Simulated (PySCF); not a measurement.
**Computed and published core binding energies of `C#CCO`**

Measured values to reproduce (core binding energies): C 1s of C3 293.23 eV [1]; O 1s of O4 539.01 eV [1]. Sources and the comparison follow the method.

C₃H₄O.
SMILES with atom numbers: `[CH:1]#[C:2][CH2:3][OH:4]`

The calculation used delta-SCF UKS SCAN, pcX-2 on the ionised atom, pcseg-1 elsewhere, spin-free X2C in PySCF 2.14.0. Vertical ΔSCF values, vacuum level as zero.

| atom | environment | level | this calculation (eV) | reference (eV) | difference (eV) | source |
| --- | --- | --- | --- | --- | --- | --- |
| C3 | carbinol carbon (C–OH) | C 1s | 293.30 | 293.23 | +0.07 | [1] |
| O4 | alcohol oxygen | O 1s | 539.13 | 539.01 | +0.12 | [1] |

[1] measured, gas; Abu-samha, Wang, Carroll, Saethre, Boerve, Phys. Chem. Chem. Phys. 2026 (oxygen 1s photoelectron spectroscopy of gaseous alcohols) Note: vertical.

Task: How well does this level of theory reproduce the measurements here?

Result: Over the 2 different measured values (2 distinct lines) the mean signed difference is +0.09 eV, the mean unsigned one 0.09 eV and the largest 0.12 eV. The calculation is vertical and has no vibrational structure, and measured positions depend on the energy calibration.

Task: What does the calculation give for the levels without a reference value here?

Result: C1 C 1s 290.54 eV; C2 C 1s 290.88 eV.

The listed C 1s values span 2.76 eV, from C1 (bonded to C (triple bond) and H) to C3 (bonded to O, C and 2 H).

Spin contamination (⟨S²⟩ against 0.75 for a pure doublet) is marked for C 1s of C2 (0.87), which makes this value less certain. Geometry: PBE0-D3(BJ)/def2-SVP, one conformer, isolated molecule.

The values belong to the conformer `[CH:1]#[C:2][CH2:3][OH:4]`: H–O4–C3–C2 179°.

The PySCF run behind this (8 atoms in its input) took 14 s of wall time on one thread (processor not recorded).
